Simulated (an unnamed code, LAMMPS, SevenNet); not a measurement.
# fcc Pt, vacancy formation energy

Reference value: 1.35 ± 0.09 eV (measured, no zero-point or thermal correction, monovacancy, our sources range from 1.35 to 1.60; as tabulated in Mehl and Papaconstantopoulos (1996), arXiv:mtrl-th/9602003).

Question: What do Lennard-Jones jacobson2022, Morse jacobson2022, SevenNet-0, SevenNet-l3i5, PBE, r²SCAN give, and how far is each from the reference?

Answer: 
```
level (code)                         value (eV)  difference (eV)
-----------------------------------  ----------  ---------------
Lennard-Jones jacobson2022 (LAMMPS)        5.76            +4.41
Morse jacobson2022 (LAMMPS)                5.65            +4.30
SevenNet-0                                 0.75            -0.60
SevenNet-l3i5                              0.68            -0.67
PBE (unnamed code)                               0.65            -0.70
r²SCAN (unnamed code)                            0.56            -0.79
```

The two pair potentials were fitted to the lattice constant and cohesive energy (Morse also to the bulk modulus), not to the vacancy, and put its formation energy far too high. Of the other four levels SevenNet-0 (-0.60 eV) comes nearest. Among them r²SCAN (-0.79 eV) misses by most. All four of these lie below the reference.

Density-functional levels without +SOC have no spin–orbit coupling. Sites in the supercell: Lennard-Jones jacobson2022 256, Morse jacobson2022 256, SevenNet-0 108, SevenNet-l3i5 108, PBE 256, r²SCAN 256. Each level is taken at its own relaxed cell. The unnamed code's density-functional and Hartree–Fock values are scalar-relativistic unless marked +SOC, with PAW data made under PBE.

Empirical potentials (Lennard-Jones jacobson2022, Morse jacobson2022) are fitted to chosen data: where that held the value shown, agreement is built in, and what lay outside the fit can be far off. Machine-learned potentials (SevenNet-0, SevenNet-l3i5) are trained on DFT data: a solid inside that data is no test of them.

Differences are worked out from the printed values.

The unnamed code is a program for electronic structure.
